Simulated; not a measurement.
With the unnamed program at the PBEsol level (PAW), BaZrO3 in the cubic perovskite structure (Pm-3m) relaxes to a = 4.181 Å. Ba has 12 nearest neighbours from 2.96 Å (cuboctahedral); Zr has 6 nearest neighbours from 2.09 Å (octahedral). Against the elements it lies at -3.34 eV/atom, with no fitted shifts.

It is gapped at this level: 3.17 eV (indirect). The valence maximum lies on the R–M line, 3 % of the way from R and the conduction minimum at Γ. HSE06 on the same cell gives 4.73 eV. Gap from PBEsol with spin–orbit coupling: 3.14 eV.

An equation-of-state fit gives a bulk modulus of 1630 kbar. The relaxed-ion elastic constants in GPa are C11 = 323, C12 = 82.6, C44 = 85.3. The elastic constants imply a Debye temperature near 534 K. Perturbation theory gives ε∞ = 4.93. Born charges are Ba +2.75, Zr +6.10, O -2.95 e.

Measured, for comparison: gap (eV) 5.30 [optical gap; temperature not stated; as given in Woong-Jhae Lee, Hyung Joon Kim, Jeonghun Kang et al., Annual Review of Materials Research (2017), arXiv:1707.09778] against 3.17 (3.14 with spin–orbit coupling); HSE06 4.73; a (Å) 4.191 [temperature not stated; as given in arXiv:1010.1170] against 4.181; B₀ (GPa) 189 [temperature not stated; as given in M. Sepliarsky, R. Machado, S. Tinte et al., Physical review. B. (2023), arXiv:2212.03924] against 163. The calculation is for a static lattice.

Symmetry was held in the PBEsol relaxation. No spin polarisation was allowed. The references are the lowest solids computed at this level, not always the standard phases (solids in place of the gases). Scalar-relativistic: spin–orbit coupling is off unless named, which matters more the heavier the elements.

Potentials: the later of the program's two PAW sets.
